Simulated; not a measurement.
# AlBH2 (triplet): one geometry, many settings at distance B1–Al2 = 2.130 Å

Aim: run AlBH2 (triplet) at one geometry under a spread of methods and options, and see what each costs and gives.

The runs use an electronic-structure code, Gaussian basis; the settings change from run to run.

16 further runs of the same task are left out: 10 that didn't finish, 6 set aside as unsound or not needed.

## 1. The geometry

The geometry derives from a PBE0/def2-TZVP stationary point (not a proven minimum). One bond is set to the value named and the two fragments are kept rigid.

4 atoms, charge 0, spin multiplicity 3.

Atoms are counted from 1 here; the program's logs count them from 0.

Bond lengths: B1–Al2 2.130 Å, B1–H3 1.183 Å, Al2–H4 1.571 Å. Angles: Al2–B1–H3 180.0°, B1–Al2–H4 180.0°.

## 2. MP2 on UHF/6-31G

in.yaml

```yaml
crystal:
  periodic: [false, false, false]
  atoms:
    - {symbol: B, position_ang: [0.000000, 0.000000, 1.161922]}
    - {symbol: Al, position_ang: [0.000000, 0.000000, -0.968077]}
    - {symbol: H, position_ang: [0.000000, 0.000000, 2.345010]}
    - {symbol: H, position_ang: [0.000000, 0.000000, -2.538856]}
basis:
  gaussian: {orbitals: 6-31G, fitting: {mean_field: def2-universal-jkfit}, point_charges: [{charge: 1.00, position_ang: [3.305, -0.072, -0.990]}]}
magnetization: {spin_polarized: true, initial_magnetization: 2}
correlation: {method: mp2, electrons: outside_noble_gas}
scf: {lower_state_search: full}
output: {forces: true}
```

Run with:

```
> dft run in.yaml --threads 1 --pin off --events-out ev --progress --plain --max-ram 2393MiB
```

The log of the run:

```text
Functional definition: HF
  name "HF"
  cite "Fock, Z. Phys. 61, 126 (1930) doi:10.1007/BF01340294"
  parent pbe
  exchange = exact_x
  correlation = 0
239 factors; integrals over basis functions are off by at most 8.6e-2 eV
mean field evaluation 1: about -7281.0514 eV, gradient 7.4e0 eV
mean field evaluation 2: about -7281.8442 eV, gradient 2.7e0 eV
mean field evaluation 4: about -7282.0286 eV, gradient 6.8e-1 eV
mean field evaluation 8: about -7282.0878 eV, gradient 2.5e-4 eV
mean field evaluation 16: about -7282.0757 eV, gradient 3.2e-1 eV
mean field evaluation 32: about -7281.0944 eV, gradient 1.3e-3 eV
mean field evaluation 64: about -7281.0944 eV, gradient 9.6e-4 eV
mean field evaluation 96: about -7281.0944 eV, gradient 1.6e-2 eV
mean field -7282.08783486 eV, -267.6117919547 hartree, gradient 1.9e-6 eV, S^2 2.020721; 7 other end points of the search recorded, 0 dependent functions left out
6 core orbitals not correlated: weight in the atoms' cores, before any rotation towards them, 1.000 or more for the frozen orbitals, at most 0.000 for the correlated occupied ones
reference -7282.08783486 eV, -267.6117919547 hartree; 5, 3 occupied and 15, 17 virtual orbitals, 239 factors
second order -1.83755773 eV of doubles, -0.00000000 eV of singles
the calculation of the forces begins
Total energy: -7283.92539259 eV, -267.6793209556 hartree
Atom 0 at     0.000000     0.000000     1.161922 Å, force    -0.457647     0.009970    -2.284950 eV/Å
Atom 1 at     0.000000     0.000000    -0.968077 Å, force     0.871330    -0.018982     2.385777 eV/Å
Atom 2 at     0.000000     0.000000     2.345010 Å, force     0.240760    -0.005245     0.041959 eV/Å
Atom 3 at     0.000000     0.000000    -2.538856 Å, force    -0.192034     0.004184    -0.183528 eV/Å
Dipole moment:    -0.587126     0.012791     0.189756 e Å
```

Run time: 0.33 s. Hardware: 1 thread of Arm Neoverse V2, shared host.

From the report: ⟨S²⟩ of the determinant 2.021 (pure triplet: 2.00).

## 3. CCSD(T) on ROHF/6-31G

in.yaml

```yaml
crystal:
  periodic: [false, false, false]
  atoms:
    - {symbol: B, position_ang: [0.000000, 0.000000, 1.161922]}
    - {symbol: Al, position_ang: [0.000000, 0.000000, -0.968077]}
    - {symbol: H, position_ang: [0.000000, 0.000000, 2.345010]}
    - {symbol: H, position_ang: [0.000000, 0.000000, -2.538856]}
basis:
  gaussian: {orbitals: 6-31G}
magnetization: {spin_polarized: false, initial_magnetization: 2}
correlation: {method: ccsd_t, electrons: valence, diis_vectors: 1}
output: {forces: true}
```

Launched as before.

The log of the run:

```text
Functional definition: HF
  name "HF"
  cite "Fock, Z. Phys. 61, 126 (1930) doi:10.1007/BF01340294"
  parent pbe
  exchange = exact_x
  correlation = 0
328 factors; integrals over basis functions are off by at most 2.5e-4 eV
mean field evaluation 1: about -7280.7728 eV, gradient 9.8e0 eV
mean field evaluation 2: about -7280.7758 eV, gradient 9.8e0 eV
mean field evaluation 4: about -7281.5130 eV, gradient 7.1e-1 eV
mean field evaluation 8: about -7281.5167 eV, gradient 3.2e-5 eV
mean field evaluation 16: about -7281.5162 eV, gradient 3.0e-1 eV
mean field evaluation 32: about -7279.5988 eV, gradient 2.0e0 eV
mean field evaluation 64: about -7279.6265 eV, gradient 1.7e-2 eV
mean field evaluation 96: about -7279.2673 eV, gradient 4.0e-3 eV
mean field evaluation 128: about -7278.1417 eV, gradient 6.2e-1 eV
mean field -7281.51673580 eV, -267.5908044514 hartree, gradient 2.1e-6 eV, S^2 2.000000; 5 other end points of the search recorded, 0 dependent functions left out
mean field evaluation 160: about -7281.4669 eV, gradient 1.0e0 eV
determinant -7281.51673580 eV, -267.5908044514 hartree, with singles and doubles -7284.37635888 eV, -267.6958936612 hartree
determinant -7279.62646370 eV, -267.5213382329 hartree, with singles and doubles -7282.03458631 eV, -267.6098351066 hartree
determinant -7279.26730581 eV, -267.5081394239 hartree, with singles and doubles -7281.91459316 eV, -267.6054254397 hartree
determinant -7278.13723341 eV, -267.4666100291 hartree, with singles and doubles -7281.62872393 eV, -267.5949199392 hartree
6 core orbitals not correlated: weight in the atoms' cores, before any rotation towards them, 1.000 or more for the frozen orbitals, at most 0.000 for the correlated occupied ones
reference -7281.51673580 eV, -267.5908044514 hartree; 5, 3 occupied and 15, 17 virtual orbitals, 328 factors
second order -2.11546308 eV of doubles, -0.04068700 eV of singles
cycle   1  -2.85955650 eV  change    6.7e-5 eV  update   4.1e-4
cycle   2  -2.85950743 eV  change    4.9e-5 eV  update   2.7e-4
cycle   3  -2.85951258 eV  change   -5.1e-6 eV  update   1.2e-4
cycle   4  -2.85952904 eV  change   -1.6e-5 eV  update   5.2e-5
cycle   5  -2.85954764 eV  change   -1.9e-5 eV  update   3.1e-5
cycle   6  -2.85955962 eV  change   -1.2e-5 eV  update   2.1e-5
cycle   7  -2.85956830 eV  change   -8.7e-6 eV  update   1.2e-5
cycle   8  -2.85956967 eV  change   -1.4e-6 eV  update   6.3e-6
cycle   9  -2.85957008 eV  change   -4.1e-7 eV  update   3.4e-6
cycle  10  -2.85957005 eV  change    2.8e-8 eV  update   2.1e-6
cycle  11  -2.85957032 eV  change   -2.7e-7 eV  update   1.4e-6
cycle  12  -2.85957033 eV  change   -1.7e-8 eV  update   8.1e-7
cycle  13  -2.85957046 eV  change   -1.3e-7 eV  update   4.1e-7
cycle  14  -2.85957045 eV  change    9.4e-9 eV  update   2.3e-7
cycle  15  -2.85957051 eV  change   -5.6e-8 eV  update   1.5e-7
cycle  16  -2.85957049 eV  change    1.8e-8 eV  update   1.0e-7
perturbative correction -0.08766885 eV, -0.0032217707 hartree
the calculation of the forces begins
Total energy: -7284.46397514 eV, -267.6991134994 hartree
Atom 0 at     0.000000     0.000000     1.161922 Å, force     0.000000     0.000000    -2.649708 eV/Å
Atom 1 at     0.000000     0.000000    -0.968077 Å, force     0.000000    -0.000000     2.784332 eV/Å
Atom 2 at     0.000000     0.000000     2.345010 Å, force     0.000000    -0.000000     0.333168 eV/Å
Atom 3 at     0.000000     0.000000    -2.538856 Å, force    -0.000000    -0.000000    -0.467792 eV/Å
Dipole moment:    -0.000000    -0.000000    -0.224565 e Å
```

Wall time 0.9 s (1 thread of Arm Neoverse V2, shared host).

From the report: correlation -2.9472 eV; T1 0.024; largest double amplitude 0.13.

## 4. CCSD on UHF/cc-pVDZ

Edit in.yaml of step 3 so:

```diff
@@ -8,5 +8,5 @@
 basis:
-  gaussian: {orbitals: 6-31G}
-magnetization: {spin_polarized: false, initial_magnetization: 2}
-correlation: {method: ccsd_t, electrons: valence, diis_vectors: 1}
+  gaussian: {orbitals: cc-pVDZ}
+magnetization: {spin_polarized: true, initial_magnetization: 2}
+correlation: {method: ccsd, electrons: all, diis_vectors: 2}
 output: {forces: true}
```

Same command.

The log of the run:

```text
Functional definition: HF
  name "HF"
  cite "Fock, Z. Phys. 61, 126 (1930) doi:10.1007/BF01340294"
  parent pbe
  exchange = exact_x
  correlation = 0
401 factors; integrals over basis functions are off by at most 1.0e-3 eV
mean field evaluation 1: about -7281.5354 eV, gradient 9.2e0 eV
mean field evaluation 2: about -7281.5654 eV, gradient 9.3e0 eV
mean field evaluation 4: about -7282.7127 eV, gradient 1.3e0 eV
mean field evaluation 8: about -7282.7425 eV, gradient 5.1e-3 eV
mean field evaluation 16: about -7282.6725 eV, gradient 1.3e0 eV
mean field evaluation 32: about -7281.8829 eV, gradient 4.0e0 eV
mean field evaluation 64: about -7280.6421 eV, gradient 4.8e-1 eV
mean field evaluation 96: about -7279.7565 eV, gradient 7.6e0 eV
mean field evaluation 128: about -7280.6355 eV, gradient 6.8e-1 eV
mean field evaluation 160: about -7281.5512 eV, gradient 3.4e0 eV
mean field evaluation 192: about -7279.5553 eV, gradient 5.6e-3 eV
mean field -7282.74255959 eV, -267.6358526448 hartree, gradient 4.9e-6 eV, S^2 2.016103; 7 other end points of the search recorded, 0 dependent functions left out
determinant -7282.74255959 eV, -267.6358526448 hartree, with singles and doubles -7287.07642689 eV, -267.7951193306 hartree
determinant -7280.85445605 eV, -267.5664661195 hartree, with singles and doubles -7284.82416102 eV, -267.7123500864 hartree
determinant -7280.65305312 eV, -267.5590646984 hartree, with singles and doubles -7284.85311741 eV, -267.7134142140 hartree
determinant -7279.55530130 eV, -267.5187230629 hartree, with singles and doubles -7284.31408655 eV, -267.6936051952 hartree
reference -7282.74255959 eV, -267.6358526448 hartree; 11, 9 occupied and 31, 33 virtual orbitals, 401 factors
second order -3.50923832 eV of doubles, -0.00000000 eV of singles
cycle   1  -4.33394436 eV  change   -7.7e-5 eV  update   4.7e-4
cycle   2  -4.33400087 eV  change   -5.7e-5 eV  update   3.0e-4
cycle   3  -4.33400527 eV  change   -4.4e-6 eV  update   1.6e-4
cycle   4  -4.33398918 eV  change    1.6e-5 eV  update   4.6e-5
cycle   5  -4.33400752 eV  change   -1.8e-5 eV  update   2.4e-5
cycle   6  -4.33401647 eV  change   -8.9e-6 eV  update   8.1e-6
cycle   7  -4.33402055 eV  change   -4.1e-6 eV  update   4.3e-6
cycle   8  -4.33402251 eV  change   -2.0e-6 eV  update   2.7e-6
cycle   9  -4.33402173 eV  change    7.8e-7 eV  update   1.4e-6
cycle  10  -4.33402043 eV  change    1.3e-6 eV  update   8.7e-7
cycle  11  -4.33402004 eV  change    3.8e-7 eV  update   4.1e-7
cycle  12  -4.33402001 eV  change    3.3e-8 eV  update   2.1e-7
the calculation of the forces begins
Total energy: -7287.07657960 eV, -267.7951249425 hartree
Atom 0 at     0.000000     0.000000     1.161922 Å, force    -0.000000     0.000000    -3.285082 eV/Å
Atom 1 at     0.000000     0.000000    -0.968077 Å, force    -0.000000    -0.000000     2.928179 eV/Å
Atom 2 at     0.000000     0.000000     2.345010 Å, force    -0.000000     0.000000     0.375963 eV/Å
Atom 3 at     0.000000     0.000000    -2.538856 Å, force    -0.000000    -0.000000    -0.019060 eV/Å
Dipole moment:     0.000000     0.000000    -0.360673 e Å
```

Wall time 7 s (1 thread of Arm Neoverse V2, shared host).

From the report: ⟨S²⟩ of the determinant 2.016 (pure triplet: 2.00); correlation -4.3340 eV; T1 0.013; largest double amplitude 0.10.

## 5. BCCD(T) on ROHF/STO-3G

Edit in.yaml of step 4 so:

```diff
@@ -8,5 +8,5 @@
 basis:
-  gaussian: {orbitals: cc-pVDZ}
-magnetization: {spin_polarized: true, initial_magnetization: 2}
-correlation: {method: ccsd, electrons: all, diis_vectors: 2}
-output: {forces: true}
+  gaussian: {orbitals: STO-3G}
+magnetization: {spin_polarized: false, initial_magnetization: 2}
+correlation: {method: bccd_t, electrons: outside_noble_gas}
+accuracy: high
```

The command is unchanged.

The log of the run:

```text
Functional definition: HF
  name "HF"
  cite "Fock, Z. Phys. 61, 126 (1930) doi:10.1007/BF01340294"
  parent pbe
  exchange = exact_x
  correlation = 0
262 factors; integrals over basis functions are off by at most 8.2e-9 eV
mean field evaluation 1: about -7189.6666 eV, gradient 1.9e1 eV
mean field evaluation 2: about -7189.6614 eV, gradient 1.9e1 eV
mean field evaluation 4: about -7191.4924 eV, gradient 4.8e0 eV
mean field evaluation 8: about -7191.6472 eV, gradient 1.0e-2 eV
mean field evaluation 16: about -7191.5060 eV, gradient 4.8e0 eV
mean field evaluation 32: about -7190.2309 eV, gradient 1.1e0 eV
mean field evaluation 64: about -7190.2309 eV, gradient 1.1e0 eV
mean field evaluation 96: about -7190.2478 eV, gradient 6.2e-2 eV
mean field evaluation 128: about -7190.2509 eV, gradient 1.3e-1 eV
mean field evaluation 160: about -7187.6810 eV, gradient 3.1e-4 eV
mean field evaluation 192: about -7181.7169 eV, gradient 6.4e-4 eV
mean field evaluation 224: about -7184.0143 eV, gradient 5.3e-3 eV
mean field evaluation 256: about -7189.6975 eV, gradient 2.0e0 eV
mean field evaluation 288: about -7190.2338 eV, gradient 6.7e-1 eV
mean field evaluation 320: about -7183.9498 eV, gradient 6.9e-2 eV
mean field evaluation 352: about -7184.9115 eV, gradient 3.3e-1 eV
mean field -7191.64554119 eV, -264.2880989661 hartree, gradient 3.7e-8 eV, S^2 2.000000; 11 other end points of the search recorded, 0 dependent functions left out
mean field evaluation 384: about -7191.9866 eV, gradient 1.6e-4 eV
determinant -7191.64554119 eV, -264.2880989661 hartree, with singles and doubles -7194.55336729 eV, -264.3949596044 hartree
determinant -7190.24785986 eV, -264.2367351246 hartree, with singles and doubles -7192.37073607 eV, -264.3147493866 hartree
determinant -7189.71365495 eV, -264.2171034563 hartree, with singles and doubles -7191.83253971 eV, -264.2949710352 hartree
6 core orbitals not correlated: weight in the atoms' cores, before any rotation towards them, 0.999 or more for the frozen orbitals, at most 0.000 for the correlated occupied ones
reference -7191.64554119 eV, -264.2880989661 hartree; 5, 3 occupied and 5, 7 virtual orbitals, 262 factors
second order -1.89239873 eV of doubles, -0.11547139 eV of singles
cycle   1  -2.90296539 eV  change    4.9e-3 eV  update   3.2e-2
cycle   2  -2.88963700 eV  change    1.3e-2 eV  update   7.1e-3
cycle   3  -2.88720050 eV  change    2.4e-3 eV  update   3.1e-3
cycle   4  -2.88540995 eV  change    1.8e-3 eV  update   1.4e-3
cycle   5  -2.88529541 eV  change    1.1e-4 eV  update   5.1e-4
cycle   6  -2.88520791 eV  change    8.7e-5 eV  update   2.0e-4
cycle   7  -2.88518424 eV  change    2.4e-5 eV  update   8.2e-5
cycle   8  -2.88518499 eV  change   -7.5e-7 eV  update   3.5e-5
cycle   9  -2.88518522 eV  change   -2.3e-7 eV  update   1.8e-5
cycle  10  -2.88518227 eV  change    2.9e-6 eV  update   5.7e-6
cycle  11  -2.88518105 eV  change    1.2e-6 eV  update   1.6e-6
cycle  12  -2.88518069 eV  change    3.6e-7 eV  update   4.6e-7
cycle  13  -2.88518046 eV  change    2.3e-7 eV  update   2.1e-7
cycle  14  -2.88518052 eV  change   -5.8e-8 eV  update   1.1e-7
cycle  15  -2.88518053 eV  change   -1.6e-8 eV  update   6.4e-8
cycle  16  -2.88518047 eV  change    6.7e-8 eV  update   4.9e-8
cycle  17  -2.88518003 eV  change    4.4e-7 eV  update   1.1e-7
cycle  18  -2.88517986 eV  change    1.6e-7 eV  update   6.4e-8
cycle  19  -2.88517985 eV  change    1.2e-8 eV  update   3.8e-8
cycle  20  -2.88517984 eV  change    1.1e-8 eV  update   2.4e-8
cycle  21  -2.88517984 eV  change  -7.9e-11 eV  update   1.4e-8
cycle  22  -2.88517984 eV  change   -1.4e-9 eV  update   6.8e-9
cycle  23  -2.88517985 eV  change   -2.6e-9 eV  update   3.2e-9
cycle  24  -2.88517985 eV  change  -9.5e-10 eV  update   1.5e-9
cycle  25  -2.88517985 eV  change   5.3e-10 eV  update  5.1e-10
perturbative correction -0.09460944 eV, -0.0034768327 hartree
Total energy: -7194.62533047 eV, -264.3976042025 hartree
```

It took 0.66 s on 1 thread of Arm Neoverse V2, shared host.

From the report: correlation -2.9798 eV; largest double amplitude 0.13.

## 6. CISD/STO-3G

Edit in.yaml of step 5 so:

```diff
@@ -10,3 +10,3 @@
 magnetization: {spin_polarized: false, initial_magnetization: 2}
-correlation: {method: bccd_t, electrons: outside_noble_gas}
-accuracy: high
+correlation: {active_space: {ras: {orbitals: [3, 2, 5], electrons: 8, max_holes: 2, max_particles: 2}, fixed_orbitals: true}}
+output: {forces: true}
```

Same command.

The log of the run:

```text
Functional definition: HF
  name "HF"
  cite "Fock, Z. Phys. 61, 126 (1930) doi:10.1007/BF01340294"
  parent pbe
  exchange = exact_x
  correlation = 0
179 factors; integrals over basis functions are off by at most 1.5e-4 eV
mean field evaluation 1: about -7189.6635 eV, gradient 1.9e1 eV
mean field evaluation 2: about -7189.6614 eV, gradient 1.9e1 eV
mean field evaluation 4: about -7191.4918 eV, gradient 4.8e0 eV
mean field evaluation 8: about -7191.6466 eV, gradient 1.0e-2 eV
mean field evaluation 16: about -7190.2518 eV, gradient 5.5e-2 eV
mean field evaluation 32: about -7191.3824 eV, gradient 2.2e0 eV
mean field evaluation 64: about -7189.9064 eV, gradient 1.3e0 eV
mean field -7191.64543946 eV, -264.2880952279 hartree, gradient 6.8e-7 eV, S^2 2.000000; 10 other end points of the search recorded, 0 dependent functions left out
reference -7191.64543946 eV, -264.2880952279 hartree; 11, 9 occupied and 5, 7 virtual orbitals, 179 factors
state -7194.41385220 eV, -264.3898325194 hartree
the calculation of the forces begins
Total energy: -7194.41385220 eV, -264.3898325194 hartree
Atom 0 at     0.000000     0.000000     1.161922 Å, force    -0.000000    -0.000000    -5.513247 eV/Å
Atom 1 at     0.000000     0.000000    -0.968077 Å, force     0.000000     0.000000     4.695887 eV/Å
Atom 2 at     0.000000     0.000000     2.345010 Å, force     0.000000     0.000000    -0.536283 eV/Å
Atom 3 at     0.000000     0.000000    -2.538856 Å, force    -0.000000    -0.000000     1.353644 eV/Å
Dipole moment:     0.000000    -0.000000    -0.675689 e Å
```

It took 0.27 s on 1 thread of Arm Neoverse V2, shared host.

From the report: 620 determinants.

## 7. CISD/6-31G

in.yaml

```yaml
crystal:
  periodic: [false, false, false]
  atoms:
    - {symbol: B, position_ang: [0.000000, 0.000000, 1.161922]}
    - {symbol: Al, position_ang: [0.000000, 0.000000, -0.968077]}
    - {symbol: H, position_ang: [0.000000, 0.000000, 2.345010]}
    - {symbol: H, position_ang: [0.000000, 0.000000, -2.538856]}
basis:
  gaussian: {orbitals: 6-31G, fitting: {mean_field: def2-universal-jkfit}}
magnetization: {spin_polarized: false, initial_magnetization: 2}
correlation: {active_space: {ras: {orbitals: [3, 2, 15], electrons: 8, max_holes: 2, max_particles: 2}, fixed_orbitals: true}}
```

Same command.

The log of the run:

```text
Functional definition: HF
  name "HF"
  cite "Fock, Z. Phys. 61, 126 (1930) doi:10.1007/BF01340294"
  parent pbe
  exchange = exact_x
  correlation = 0
239 factors; integrals over basis functions are off by at most 8.6e-2 eV
mean field evaluation 1: about -7280.7765 eV, gradient 9.8e0 eV
mean field evaluation 2: about -7281.4449 eV, gradient 3.0e0 eV
mean field evaluation 4: about -7281.5157 eV, gradient 3.1e-1 eV
mean field evaluation 8: about -7280.8356 eV, gradient 3.3e0 eV
mean field evaluation 16: about -7281.5099 eV, gradient 1.6e-1 eV
mean field -7281.51617749 eV, -267.5907839337 hartree, gradient 5.4e-7 eV, S^2 2.000000; 2 other end points of the search recorded, 0 dependent functions left out
reference -7281.51617749 eV, -267.5907839337 hartree; 11, 9 occupied and 15, 17 virtual orbitals, 239 factors
state -7284.22869285 eV, -267.6904670346 hartree
Total energy: -7284.22869285 eV, -267.6904670346 hartree
```

It took 0.6 s on 1 thread of Arm Neoverse V2, shared host.

From the report: 5,378 determinants.

(Part 1 of 2 ends here.)
